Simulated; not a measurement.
# BH2− (triplet): the correlation ladder at distance B1–H2 = 2.654 Å, 6-31++G**

Aim: climb from Hartree-Fock through coupled cluster and multireference methods for BH2− (triplet) at one geometry and basis, and see what each rung misses.

Method: 6-31++G**, core rule «outside noble gas», up to 1 orbitals frozen; program: unnamed code, Gaussian basis.

To be run: UHF; CCSD(T) on ROHF; CCSD(T) on UHF; BCCD(T) on ROHF; CISD; CCSDT(Q) on ROHF; CCSDT(Q) on UHF; CASSCF and MRCISD+Q, 4 electrons in 4 orbitals; CASSCF and NEVPT2, 4 electrons in 4 orbitals; CASSCF and MRCISD+Q, 6 electrons in 6 orbitals; CASSCF and MRCISD+Q(relaxed), 6 electrons in 6 orbitals; CASSCF and NEVPT2, 6 electrons in 6 orbitals; Full CI.

16 further runs of the same task are left out: 3 for a known fault of the program, 13 that didn't finish.

**1. The system**

The geometry derives from a PBE0/def2-TZVPD stationary point (not a proven minimum). One bond is set to the value named and the two fragments are kept rigid.

3 atoms, charge -1, spin multiplicity 3.

Atoms are counted from 1 here; the program's logs count them from 0.

Bond lengths: B1–H3 1.209 Å.

Coordinates:

```xyz
3

B     0.0000   -0.1308    0.1025
H     0.0000    1.0129   -2.2924
H     0.0000    0.3903    1.1935
```

In the tables R marks a restricted open-shell determinant and U an unrestricted one; 'pair' is the active space of 4 electrons in 4 orbitals; 'valence' is the active space of 6 electrons in 6 orbitals; energies count from the table's Hartree-Fock row.

**2. UHF**

Contents of in.yaml:

```yaml
crystal:
  periodic: [false, false, false]
  atoms:
    - {symbol: B, position_ang: [0.000000, -0.130825, 0.102454]}
    - {symbol: H, position_ang: [0.000000, 1.012947, -2.292436]}
    - {symbol: H, position_ang: [0.000000, 0.390259, 1.193527]}
basis:
  gaussian: {orbitals: "6-31++G**"}
total_charge: -1
magnetization: {spin_polarized: true, initial_magnetization: 2}
hamiltonian: {xc: hf}
output: {orbitals: {seedname: orbitals}}
```

Run with:

```
> dft run in.yaml --threads 1 --pin off --events-out ev --progress --plain --max-ram 2393MiB
```

Output:

```text
Functional definition: HF
  name "HF"
  cite "Fock, Z. Phys. 61, 126 (1930) doi:10.1007/BF01340294"
  parent pbe
  exchange = exact_x
  correlation = 0
349 factors; their error is unknown
mean field evaluation 1: about -694.1537 eV, gradient 1.2e1 eV
mean field evaluation 2: about -696.5266 eV, gradient 5.8e0 eV
mean field evaluation 4: about -697.1480 eV, gradient 1.1e0 eV
mean field evaluation 8: about -697.2002 eV, gradient 8.4e-2 eV
mean field evaluation 16: about -694.1517 eV, gradient 1.2e1 eV
mean field evaluation 32: about -697.1747 eV, gradient 3.6e-2 eV
mean field evaluation 64: about -693.9080 eV, gradient 8.4e0 eV
mean field evaluation 96: about -694.7354 eV, gradient 2.9e0 eV
mean field evaluation 128: about -692.5656 eV, gradient 9.3e0 eV
mean field evaluation 160: about -695.6725 eV, gradient 5.7e0 eV
mean field evaluation 192: about -696.7671 eV, gradient 2.4e0 eV
mean field evaluation 224: about -697.1191 eV, gradient 7.1e-1 eV
mean field evaluation 256: about -696.9165 eV, gradient 1.8e0 eV
mean field evaluation 288: about -697.1890 eV, gradient 5.1e-1 eV
mean field evaluation 320: about -688.6296 eV, gradient 8.6e0 eV
mean field evaluation 352: about -682.8677 eV, gradient 1.3e1 eV
mean field -697.23522072 eV, -25.6229217586 hartree, gradient 8.3e-6 eV, S^2 2.528739; 7 other end points of the search recorded, 0 dependent functions left out
reference -697.23522072 eV, -25.6229217586 hartree; 5, 3 occupied and 26, 28 virtual orbitals, 349 factors
Total energy: -697.23522072 eV, -25.6229217586 hartree
```

Wall time 0.36 s (1 thread of Arm Neoverse V2, shared host).

From the report: ⟨S²⟩ of the determinant 2.529 (pure triplet: 2.00). The determinant is far from a pure spin state, so its energy mixes those of several spin states (harmless only where they are near-degenerate, as at dissociation).

**3. CCSD(T) on ROHF**

Edit in.yaml of step 2 so:

```diff
@@ -9,4 +9,3 @@
 total_charge: -1
-magnetization: {spin_polarized: true, initial_magnetization: 2}
-hamiltonian: {xc: hf}
-output: {orbitals: {seedname: orbitals}}
+magnetization: {spin_polarized: false, initial_magnetization: 2}
+correlation: {method: ccsd_t, electrons: outside_noble_gas}
```

The command is unchanged.

Output, cut to the lines that bear on the results:

```text
Functional definition: HF
  name "HF"
  cite "Fock, Z. Phys. 61, 126 (1930) doi:10.1007/BF01340294"
  parent pbe
[...]
277 factors; integrals over basis functions are off by at most 1.2e-3 eV
[...]
mean field -697.12549782 eV, -25.6188895164 hartree, gradient 1.9e-6 eV, S^2 2.000000; 14 other end points of the search recorded, 0 dependent functions left out
[...]
determinant -697.12549782 eV, -25.6188895164 hartree, with singles and doubles -699.76455031 eV, -25.7158729064 hartree
determinant -696.73245318 eV, -25.6044453921 hartree, with singles and doubles -699.68892588 eV, -25.7130937600 hartree
determinant -696.65311469 eV, -25.6015297564 hartree, with singles and doubles -699.76629560 eV, -25.7159370446 hartree
determinant -696.49643381 eV, -25.5957718403 hartree, with singles and doubles -699.25721975 eV, -25.6972288524 hartree
[...]
determinant -696.73245318 eV, -25.6044453921 hartree, with singles and doubles -699.77706766 eV, -25.7163329105 hartree
determinant -696.65311469 eV, -25.6015297564 hartree, with singles and doubles -699.80666828 eV, -25.7174207133 hartree
determinant -696.49643381 eV, -25.5957718403 hartree, with singles and doubles -699.26439756 eV, -25.6974926319 hartree
determinant -696.31257795 eV, -25.5890152621 hartree, with singles and doubles -699.26840751 eV, -25.6976399949 hartree
unrestricted determinant -697.23524066 eV, -25.6229224912 hartree, S^2 2.5288
1 core orbitals not correlated: weight in the atoms' cores, before any rotation towards them, 1.000 or more for the frozen orbitals, at most 0.000 for the correlated occupied ones
reference -697.12549782 eV, -25.6188895164 hartree; 4, 2 occupied and 26, 28 virtual orbitals, 277 factors
second order -1.82705926 eV of doubles, -0.03510256 eV of singles
cycle   1  -2.64353097 eV  change    1.6e-6 eV  update   4.7e-6
perturbative correction -0.14188408 eV, -0.0052141436 hartree
Total energy: -699.91091287 eV, -25.7212516314 hartree
```

It took 2.1 s on 1 thread of Arm Neoverse V2, shared host.

From the report: correlation -2.7854 eV; T1 0.089; largest double amplitude 0.10.

**4. CCSD(T) on UHF**

Edit in.yaml of step 3 so:

```diff
@@ -9,3 +9,3 @@
 total_charge: -1
-magnetization: {spin_polarized: false, initial_magnetization: 2}
+magnetization: {spin_polarized: true, initial_magnetization: 2}
 correlation: {method: ccsd_t, electrons: outside_noble_gas}
```

Launched as before.

Output, cut to the lines that bear on the results:

```text
Functional definition: HF
  name "HF"
  cite "Fock, Z. Phys. 61, 126 (1930) doi:10.1007/BF01340294"
  parent pbe
[...]
277 factors; integrals over basis functions are off by at most 1.2e-3 eV
[...]
mean field -697.23524066 eV, -25.6229224912 hartree, gradient 3.0e-6 eV, S^2 2.528814; 29 other end points of the search recorded, 0 dependent functions left out
determinant -697.23524066 eV, -25.6229224912 hartree, with singles and doubles -699.64612855 eV, -25.7115209870 hartree
determinant -697.21180274 eV, -25.6220611637 hartree, with singles and doubles -699.79914129 eV, -25.7171441015 hartree
determinant -697.17482978 eV, -25.6207024325 hartree, with singles and doubles -699.74445769 eV, -25.7151345162 hartree
determinant -696.70256353 eV, -25.6033469677 hartree, with singles and doubles -699.28991295 eV, -25.6984303051 hartree
[...]
determinant -697.23524066 eV, -25.6229224912 hartree, with singles and doubles -699.70895336 eV, -25.7138297564 hartree
determinant -697.21180274 eV, -25.6220611637 hartree, with singles and doubles -699.80969543 eV, -25.7175319589 hartree
determinant -697.17482978 eV, -25.6207024325 hartree, with singles and doubles -699.75418157 eV, -25.7154918622 hartree
determinant -696.70256353 eV, -25.6033469677 hartree, with singles and doubles -699.28939604 eV, -25.6984113090 hartree
1 core orbitals not correlated: weight in the atoms' cores, before any rotation towards them, 1.000 or more for the frozen orbitals, at most 0.000 for the correlated occupied ones
reference -697.21180274 eV, -25.6220611637 hartree; 4, 2 occupied and 26, 28 virtual orbitals, 277 factors
second order -1.79892718 eV of doubles, -0.00000000 eV of singles
cycle   1  -2.59789270 eV  change   -1.7e-8 eV  update   1.6e-6
perturbative correction -0.11019797 eV, -0.0040497006 hartree
Total energy: -699.91989341 eV, -25.7215816602 hartree
```

It took 2.6 s on 1 thread of Arm Neoverse V2, shared host.

From the report: ⟨S²⟩ of the determinant 2.134 (pure triplet: 2.00); correlation -2.7081 eV; T1 0.075; largest double amplitude 0.09.

**5. BCCD(T) on ROHF**

Edit in.yaml of step 4 so:

```diff
@@ -9,3 +9,3 @@
 total_charge: -1
-magnetization: {spin_polarized: true, initial_magnetization: 2}
-correlation: {method: ccsd_t, electrons: outside_noble_gas}
+magnetization: {spin_polarized: false, initial_magnetization: 2}
+correlation: {method: bccd_t, electrons: outside_noble_gas}
```

Launched as before.

Output, cut to the lines that bear on the results:

```text
Functional definition: HF
  name "HF"
  cite "Fock, Z. Phys. 61, 126 (1930) doi:10.1007/BF01340294"
  parent pbe
[...]
277 factors; integrals over basis functions are off by at most 1.2e-3 eV
[...]
mean field -697.12549782 eV, -25.6188895164 hartree, gradient 1.9e-6 eV, S^2 2.000000; 14 other end points of the search recorded, 0 dependent functions left out
[...]
determinant -697.12549782 eV, -25.6188895164 hartree, with singles and doubles -699.76455031 eV, -25.7158729064 hartree
determinant -696.73245318 eV, -25.6044453921 hartree, with singles and doubles -699.68892588 eV, -25.7130937600 hartree
determinant -696.65311469 eV, -25.6015297564 hartree, with singles and doubles -699.76629560 eV, -25.7159370446 hartree
determinant -696.49643381 eV, -25.5957718403 hartree, with singles and doubles -699.25721975 eV, -25.6972288524 hartree
[...]
determinant -696.65311469 eV, -25.6015297564 hartree, with singles and doubles -699.80666828 eV, -25.7174207133 hartree
determinant -696.49643381 eV, -25.5957718403 hartree, with singles and doubles -699.26439756 eV, -25.6974926319 hartree
determinant -696.31257795 eV, -25.5890152621 hartree, with singles and doubles -699.26840751 eV, -25.6976399949 hartree
unrestricted determinant -697.23524066 eV, -25.6229224912 hartree, S^2 2.5288
1 core orbitals not correlated: weight in the atoms' cores, before any rotation towards them, 1.000 or more for the frozen orbitals, at most 0.000 for the correlated occupied ones
reference -697.12549782 eV, -25.6188895164 hartree; 4, 2 occupied and 26, 28 virtual orbitals, 277 factors
second order -1.82705926 eV of doubles, -0.03510256 eV of singles
cycle   1  -2.64952702 eV  change   -6.0e-3 eV  update   4.6e-2
[...]
cycle  18  -2.64537757 eV  change    2.6e-6 eV  update   5.1e-6
perturbative correction -0.14007276 eV, -0.0051475790 hartree
Total energy: -699.91094815 eV, -25.7212529280 hartree
```

Wall time 2.4 s (1 thread of Arm Neoverse V2, shared host).

From the report: correlation -2.7855 eV; largest double amplitude 0.09.

**6. CISD**

Edit in.yaml of step 5 so:

```diff
@@ -10,2 +10,2 @@
 magnetization: {spin_polarized: false, initial_magnetization: 2}
-correlation: {method: bccd_t, electrons: outside_noble_gas}
+correlation: {active_space: {ras: {orbitals: [2, 2, 26], electrons: 6, max_holes: 2, max_particles: 2}, fixed_orbitals: true}}
```

The command is unchanged.

Output:

```text
Functional definition: HF
  name "HF"
  cite "Fock, Z. Phys. 61, 126 (1930) doi:10.1007/BF01340294"
  parent pbe
  exchange = exact_x
  correlation = 0
277 factors; integrals over basis functions are off by at most 1.2e-3 eV
mean field evaluation 1: about -692.7688 eV, gradient 1.6e1 eV
mean field evaluation 2: about -692.7705 eV, gradient 1.6e1 eV
mean field evaluation 4: about -696.4566 eV, gradient 3.4e0 eV
mean field evaluation 8: about -696.7296 eV, gradient 9.8e-1 eV
mean field evaluation 16: about -697.1255 eV, gradient 3.0e-5 eV
mean field evaluation 32: about -696.4964 eV, gradient 1.8e-6 eV
mean field evaluation 64: about -696.4964 eV, gradient 2.3e-3 eV
mean field evaluation 96: about -696.6503 eV, gradient 3.9e-1 eV
mean field -697.12549782 eV, -25.6188895164 hartree, gradient 1.9e-6 eV, S^2 2.000000; 12 other end points of the search recorded, 0 dependent functions left out
reference -697.12549782 eV, -25.6188895164 hartree; 5, 3 occupied and 26, 28 virtual orbitals, 277 factors
state -699.65462185 eV, -25.7118331099 hartree
Total energy: -699.65462185 eV, -25.7118331099 hartree
```

Wall time 0.6 s (1 thread of Arm Neoverse V2, shared host).

From the report: 14,070 determinants.

**7. CCSDT(Q) on ROHF**

Edit in.yaml of step 6 so:

```diff
@@ -10,2 +10,2 @@
 magnetization: {spin_polarized: false, initial_magnetization: 2}
-correlation: {active_space: {ras: {orbitals: [2, 2, 26], electrons: 6, max_holes: 2, max_particles: 2}, fixed_orbitals: true}}
+correlation: {method: ccsdt_q, electrons: outside_noble_gas}
```

Same command.

Output, cut to the lines that bear on the results:

```text
Functional definition: HF
  name "HF"
  cite "Fock, Z. Phys. 61, 126 (1930) doi:10.1007/BF01340294"
  parent pbe
[...]
488 factors; integrals over basis functions are off by at most 2.0e-7 eV
[...]
mean field -697.12561521 eV, -25.6188938301 hartree, gradient 1.9e-6 eV, S^2 2.000000; 14 other end points of the search recorded, 0 dependent functions left out
[...]
determinant -697.12561521 eV, -25.6188938301 hartree, with singles and doubles -699.76463788 eV, -25.7158761246 hartree
determinant -696.73267624 eV, -25.6044535896 hartree, with singles and doubles -699.68907197 eV, -25.7130991287 hartree
determinant -696.65331932 eV, -25.6015372766 hartree, with singles and doubles -699.76642459 eV, -25.7159417851 hartree
determinant -696.49655327 eV, -25.5957762302 hartree, with singles and doubles -699.25731392 eV, -25.6972323129 hartree
[...]
determinant -696.65331932 eV, -25.6015372766 hartree, with singles and doubles -699.80677605 eV, -25.7174246736 hartree
determinant -696.49655327 eV, -25.5957762302 hartree, with singles and doubles -699.26449126 eV, -25.6974960752 hartree
determinant -696.31268394 eV, -25.5890191572 hartree, with singles and doubles -699.26849553 eV, -25.6976432295 hartree
unrestricted determinant -697.23527268 eV, -25.6229236680 hartree, S^2 2.5287
1 core orbitals not correlated: weight in the atoms' cores, before any rotation towards them, 1.000 or more for the frozen orbitals, at most 0.000 for the correlated occupied ones
reference -697.12561521 eV, -25.6188938301 hartree; 4, 2 occupied and 26, 28 virtual orbitals, 488 factors
second order -1.82707418 eV of doubles, -0.03510354 eV of singles
cycle   1  -2.23181716 eV  change   -3.7e-1 eV  update   9.2e-2
[...]
cycle  28  -2.84421540 eV  change    2.6e-7 eV  update   5.5e-7
perturbative correction -0.00517650 eV, -0.0001902329 hartree
Total energy: -699.97500711 eV, -25.7236070510 hartree
```

It took 8.5 s on 1 thread of Arm Neoverse V2, shared host.

From the report: correlation -2.8494 eV; T1 0.107; largest double amplitude 0.13.

**8. CCSDT(Q) on UHF**

Edit in.yaml of step 7 so:

```diff
@@ -9,3 +9,3 @@
 total_charge: -1
-magnetization: {spin_polarized: false, initial_magnetization: 2}
+magnetization: {spin_polarized: true, initial_magnetization: 2}
 correlation: {method: ccsdt_q, electrons: outside_noble_gas}
```

The command is unchanged.

Output, cut to the lines that bear on the results:

```text
Functional definition: HF
  name "HF"
  cite "Fock, Z. Phys. 61, 126 (1930) doi:10.1007/BF01340294"
  parent pbe
[...]
488 factors; integrals over basis functions are off by at most 2.0e-7 eV
[...]
mean field -697.23527268 eV, -25.6229236680 hartree, gradient 2.6e-6 eV, S^2 2.528741; 29 other end points of the search recorded, 0 dependent functions left out
determinant -697.23527268 eV, -25.6229236680 hartree, with singles and doubles -699.64618360 eV, -25.7115230101 hartree
determinant -697.21197698 eV, -25.6220675669 hartree, with singles and doubles -699.79925418 eV, -25.7171482500 hartree
determinant -697.17493315 eV, -25.6207062311 hartree, with singles and doubles -699.74449849 eV, -25.7151360157 hartree
determinant -696.70267635 eV, -25.6033511139 hartree, with singles and doubles -699.29000222 eV, -25.6984335858 hartree
[...]
determinant -697.23527268 eV, -25.6229236680 hartree, with singles and doubles -699.70902216 eV, -25.7138322845 hartree
determinant -697.21197698 eV, -25.6220675669 hartree, with singles and doubles -699.80981318 eV, -25.7175362863 hartree
determinant -697.17493315 eV, -25.6207062311 hartree, with singles and doubles -699.75424594 eV, -25.7154942279 hartree
determinant -696.70267635 eV, -25.6033511139 hartree, with singles and doubles -699.28948572 eV, -25.6984146047 hartree
1 core orbitals not correlated: weight in the atoms' cores, before any rotation towards them, 1.000 or more for the frozen orbitals, at most 0.000 for the correlated occupied ones
reference -697.21197698 eV, -25.6220675669 hartree; 4, 2 occupied and 26, 28 virtual orbitals, 488 factors
second order -1.79893396 eV of doubles, -0.00000000 eV of singles
cycle   1  -2.16882187 eV  change   -3.7e-1 eV  update   8.4e-2
[...]
cycle  26  -2.75953919 eV  change   -2.3e-7 eV  update   5.2e-7
perturbative correction -0.00634831 eV, -0.0002332960 hartree
Total energy: -699.97786448 eV, -25.7237120577 hartree
```

Wall time 8.5 s (1 thread of Arm Neoverse V2, shared host).

From the report: ⟨S²⟩ of the determinant 2.134 (pure triplet: 2.00); correlation -2.7659 eV; T1 0.086; largest double amplitude 0.10.

**9. CASSCF and MRCISD+Q, 4 electrons in 4 orbitals**

Edit in.yaml of step 8 so:

```diff
@@ -9,3 +9,3 @@
 total_charge: -1
-magnetization: {spin_polarized: true, initial_magnetization: 2}
-correlation: {method: ccsdt_q, electrons: outside_noble_gas}
+magnetization: {spin_polarized: false, initial_magnetization: 2}
+correlation: {method: fic_mrcisd_q, electrons: outside_noble_gas, active_space: {window: {electrons: 4, orbitals: 4}}}
```

Same command.

Output, cut to the lines that bear on the results:

```text
Functional definition: HF
  name "HF"
  cite "Fock, Z. Phys. 61, 126 (1930) doi:10.1007/BF01340294"
  parent pbe
[...]
277 factors; integrals over basis functions are off by at most 1.2e-3 eV
[...]
mean field -697.12549782 eV, -25.6188895164 hartree, gradient 1.9e-6 eV, S^2 2.000000; 12 other end points of the search recorded, 0 dependent functions left out
reference -697.12549782 eV, -25.6188895164 hartree; 5, 3 occupied and 26, 28 virtual orbitals, 277 factors
state -697.82206349 eV, -25.6444878325 hartree
contracted CI cycle   1: correlation 0.00000000 eV, 0.0000000000 hartree, residual 1.08e1 eV
contracted CI cycle   2: correlation -1.85460401 eV, -0.0681554403 hartree, residual 1.91e0 eV
contracted CI cycle   3: correlation -1.94745981 eV, -0.0715678279 hartree, residual 6.45e-1 eV
contracted CI cycle   4: correlation -1.96074096 eV, -0.0720559012 hartree, residual 2.93e-1 eV
contracted CI cycle   5: correlation -1.96281111 eV, -0.0721319780 hartree, residual 1.20e-1 eV
contracted CI cycle   6: correlation -1.96315427 eV, -0.0721445889 hartree, residual 5.45e-2 eV
contracted CI cycle   7: correlation -1.96321890 eV, -0.0721469639 hartree, residual 2.04e-2 eV
contracted CI cycle   8: correlation -1.96322954 eV, -0.0721473548 hartree, residual 9.03e-3 eV
contracted CI cycle   9: correlation -1.96323150 eV, -0.0721474271 hartree, residual 3.22e-3 eV
contracted CI cycle  10: correlation -1.96323176 eV, -0.0721474366 hartree, residual 1.29e-3 eV
contracted CI cycle  11: correlation -1.96323180 eV, -0.0721474380 hartree, residual 5.76e-4 eV
state -697.82206349 eV, -25.6444878325 hartree; corrected -699.90099622 eV, -25.7208872011 hartree
Total energy: -699.90099622 eV, -25.7208872011 hartree
```

Run time: 0.72 s. Hardware: 1 thread of Arm Neoverse V2, shared host.

From the report: 18 determinants; active occupations 1.88, 1.01, 1.00, 0.11.

**10. CASSCF and NEVPT2, 4 electrons in 4 orbitals**

Edit in.yaml of step 9 so:

```diff
@@ -10,2 +10,2 @@
 magnetization: {spin_polarized: false, initial_magnetization: 2}
-correlation: {method: fic_mrcisd_q, electrons: outside_noble_gas, active_space: {window: {electrons: 4, orbitals: 4}}}
+correlation: {method: sc_nevpt2, electrons: outside_noble_gas, active_space: {window: {electrons: 4, orbitals: 4}}}
```

Same command.

Output, cut to the lines that bear on the results:

```text
Functional definition: HF
  name "HF"
  cite "Fock, Z. Phys. 61, 126 (1930) doi:10.1007/BF01340294"
  parent pbe
[...]
277 factors; integrals over basis functions are off by at most 1.2e-3 eV
[...]
mean field -697.12549782 eV, -25.6188895164 hartree, gradient 1.9e-6 eV, S^2 2.000000; 12 other end points of the search recorded, 0 dependent functions left out
reference -697.12549782 eV, -25.6188895164 hartree; 5, 3 occupied and 26, 28 virtual orbitals, 277 factors
state -697.82206349 eV, -25.6444878325 hartree
state -697.82206349 eV, -25.6444878325 hartree; corrected -699.35606543 eV, -25.7008613638 hartree
Total energy: -699.35606543 eV, -25.7008613638 hartree
```

Run time: 0.42 s. Hardware: 1 thread of Arm Neoverse V2, shared host.

From the report: 18 determinants; active occupations 1.88, 1.01, 1.00, 0.11.

[end of part 1 of 2]
